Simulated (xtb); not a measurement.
xtb input (GFN2-xTB):

```bash
xtb mol.xyz --gfn 2 --ohess tight --chrg 0 --uhf 2
```
mol.xyz:
```
3

S     -1.56222353     0.04714015     0.00991308
C     -0.02350196    -0.03114471     0.00524135
S      1.52827225    -0.08482436    -0.01607837
```

Output:

```
           -------------------------------------------------
          |                Calculation Setup                |
           -------------------------------------------------

           -------------------------------------------------
          |                 G F N 2 - x T B                 |
           -------------------------------------------------

        Reference                      10.1021/acs.jctc.8b01176
      * Hamiltonian:
        H0-scaling (s, p, d)           1.850000    2.230000    2.230000
        zeta-weighting                 0.500000
      * Dispersion:
        s8                             2.700000
        a1                             0.520000
        a2                             5.000000
        s9                             5.000000
      * Repulsion:
        kExp                           1.500000    1.000000
        rExp                           1.000000
      * Coulomb:
        alpha                          2.000000
        third order                    shell-resolved
        anisotropic                    true
        a3                             3.000000
        a5                             4.000000
        cn-shift                       1.200000
        cn-exp                         4.000000
        max-rad                        5.000000

          ...................................................
          :                      SETUP                      :
          :.................................................:
          :  # basis functions                  24          :
          :  # atomic orbitals                  22          :
          :  # shells                            8          :
          :  # electrons                        16          :
          :  max. iterations                   250          :
          :  Hamiltonian                  GFN2-xTB          :
          :  restarted?                      false          :
          :  GBSA solvation                  false          :
          :  PC potential                    false          :
          :  electronic temp.          300.0000000     K    :
          :  accuracy                    1.0000000          :
          :  -> integral cutoff          0.2500000E+02      :
          :  -> integral neglect         0.1000000E-07      :
          :  -> SCF convergence          0.1000000E-05 Eh   :
          :  -> wf. convergence          0.1000000E-03 e    :
          :  Broyden damping             0.4000000          :
          :  net charge                          0          :
          :  unpaired electrons                  2          :
          ...................................................

 iter      E             dE          RMSdq      gap      omega  full diag
   1     -8.5780827 -0.857808E+01  0.418E+00    0.00       0.0  T
   2     -8.5785646 -0.481937E-03  0.215E+00    0.00       1.0  T
   3     -8.5782658  0.298844E-03  0.558E-01    0.00       1.0  T
   4     -8.5786966 -0.430823E-03  0.383E-01    0.00       1.0  T
   5     -8.5787133 -0.166863E-04  0.379E-01    0.00       1.0  T
   6     -8.5787535 -0.402184E-04  0.718E-03    0.00       8.0  T
[...]
 q only:        0.000      -0.001       0.001
   full:        0.002       0.061      -0.040       0.185
molecular quadrupole (traceless):
                xx          xy          yy          xz          yz          zz
 q only:       -0.008       0.001       0.004       0.000      -0.000       0.004
  q+dip:       -0.897       0.053       0.373       0.021       0.165       0.524
   full:       -1.176       0.069       0.435       0.032       0.344       0.741

           -------------------------------------------------
          |                Geometry Summary                 |
           -------------------------------------------------

      molecular mass/u    :       76.1403107
   center of mass at/Å    :       -0.0152131       0.0811634      -0.0688762
  moments of inertia/u·Å² :        0.5103848E+01   0.1373961E+03   0.1424999E+03
rotational constants/cm⁻¹ :        0.3302926E+01   0.1226937E+00   0.1182992E+00

 * 2 selected distances

     #   Z          #   Z                                           value/Å
     1  16 S        2   6 C                                       1.6270125 (max)
     2   6 C        3  16 S                                       1.6269103 (min)

 * 1 distinct bonds (by element types)

   Z      Z             #   av. dist./Å        max./Å        min./Å
   6 C   16 S           2     1.6269614     1.6270125     1.6269103

           -------------------------------------------------
          |               Frequency Printout                |
           -------------------------------------------------
 projected vibrational frequencies (cm⁻¹)
eigval :       -0.00    -0.00    -0.00     0.00     0.00     0.00
eigval :      238.49   823.23  1066.11
 reduced masses (amu)
   1: 28.56   2: 24.37   3: 30.46   4: 30.15   5: 20.51   6: 31.36   7: 25.54   8: 21.70
   9: 15.78
 IR intensities (km·mol⁻¹)
   1:  0.03   2:  0.13   3:  0.00   4:  0.00   5:  0.11   6:  0.02   7:  0.17   8:  5.15
   9: 13.35
 Raman intensities (Ä⁴*amu⁻¹)
   1:  0.00   2:  0.00   3:  0.00   4:  0.00   5:  0.00   6:  0.00   7:  0.00   8:  0.00
   9:  0.00
 output can be read by thermo (or use thermo option).
 writing <g98.out> molden fake output.
 recommended (thermochemical) frequency scaling factor: 1.0
           -------------------------------------------------
          |             Thermodynamic Functions             |
           -------------------------------------------------

c2v symmetry found (for desy threshold:  0.10E+00) used in thermo

          ...................................................
          :                      SETUP                      :
          :.................................................:
          :  # frequencies                           3      :
          :  # imaginary freq.                       0      :
          :  linear?                             false      :
          :  only rotor calc.                    false      :
          :  symmetry                              c2v      :
          :  rotational number                       2      :
          :  scaling factor                  1.0000000      :
Note: The following floating-point exceptions are signalling: IEEE_DENORMAL
normal termination of xtb
          :  rotor cutoff                   50.0000000 cm⁻¹ :
          :  imag. cutoff                  -20.0000000 cm⁻¹ :
          :.................................................:

    mode    ω/cm⁻¹     T·S(HO)/kcal·mol⁻¹    T·S(FR)/kcal·mol⁻¹   T·S(vib)
   ------------------------------------------------------------------------
       1    238.49    -0.54088 ( 99.81%)    -0.59351 (  0.19%)    -0.54098
   ------------------------------------------------------------------------

   temp. (K)  partition function   enthalpy   heat capacity  entropy
                                   cal/mol     cal/K/mol   cal/K/mol   J/K/mol
 298.15  VIB   1.50                  378.584      2.704      2.075
         ROT  0.121E+05              888.752      2.981     21.659
         INT  0.181E+05             1267.336      5.685     23.734
         TR   0.643E+27             1481.254      4.968     38.888
         TOT                        2748.5898    10.6527    62.6219   262.0100

       T/K    H(0)-H(T)+PV         H(T)/Eh          T*S/Eh         G(T)/Eh
   ------------------------------------------------------------------------
    298.15    0.438016E-02    0.922772E-02    0.297537E-01   -0.205260E-01
   ------------------------------------------------------------------------

         :::::::::::::::::::::::::::::::::::::::::::::::::::::
         ::                  THERMODYNAMIC                  ::
         :::::::::::::::::::::::::::::::::::::::::::::::::::::
         :: total free energy          -8.528857561514 Eh   ::
         ::.................................................::
         :: total energy               -8.508331592349 Eh   ::
         :: zero point energy           0.004847561640 Eh   ::
         :: G(RRHO) w/o ZPVE           -0.025373530805 Eh   ::
         :: G(RRHO) contrib.           -0.020525969165 Eh   ::
         :::::::::::::::::::::::::::::::::::::::::::::::::::::

optimized geometry written to: xtbopt.xyz

           -------------------------------------------------
          | TOTAL ENERGY               -8.508331592349 Eh   |
          | TOTAL ENTHALPY             -8.499103874036 Eh   |
          | TOTAL FREE ENERGY          -8.528857561514 Eh   |
          | GRADIENT NORM               0.000058959798 Eh/α |
          | HOMO-LUMO GAP               1.142100452755 eV   |
           -------------------------------------------------

------------------------------------------------------------------------
------------------------------------------------------------------------
 total:
 SCF:
 ANC optimizer:
 analytical hessian:
```
